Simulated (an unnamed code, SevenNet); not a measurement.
## Ladder of methods for the bulk modulus of zinc-blende GaP

Reference value: 89.6 GPa (measured, 0 K value with the zero-point phonon effect removed; as tabulated in Mejia-Rodriguez and Trickey (2018), arXiv:1807.09216).

```tsv
level (code)	value (GPa)	cell (Å³/atom)
SevenNet-l3i5 (SevenNet)	72.5	20.86
LDA (unnamed code)	90.0	19.59
PBE (unnamed code)	?	20.87
PBEsol (unnamed code)	?	20.11
r²SCAN (unnamed code)	87.7	20.25
HSE06 (unnamed code)	87.8	20.40
PBE0 (unnamed code)	89.2	20.35
```

Task: Complete the blanks.

Result: 
- PBE (unnamed code), value (GPa): 76.7
- PBEsol (unnamed code), value (GPa): 84.9

Errors against the reference: SevenNet-l3i5 -19.1 %, LDA +0.4 %, PBE -14.4 %, PBEsol -5.2 %, r²SCAN -2.1 %, HSE06 -2.0 %, PBE0 -0.4 %.

Nearest, and too close to rank with a margin of 5.0 % (twice that across the reference) picked here for doubts on the reference and the settings: PBE0 (-0.4 %), LDA (+0.4 %), HSE06 (-2.0 %), r²SCAN (-2.1 %), PBEsol (-5.2 %). Farthest off: SevenNet-l3i5 (-19.1 %). Within 10 %: LDA, PBEsol, r²SCAN, HSE06, PBE0. Of the first-principles levels, DFT without exact exchange (LDA, PBEsol, r²SCAN) would do here.

Each level is taken at its own relaxed cell. Cutoffs and k meshes differ between the levels. The unnamed code's density-functional and Hartree–Fock values are scalar-relativistic unless marked +SOC, with PAW data made under PBE.

Machine-learned potentials (SevenNet-l3i5) are trained on DFT data, which may include these solids.

Differences are worked out from the printed values.
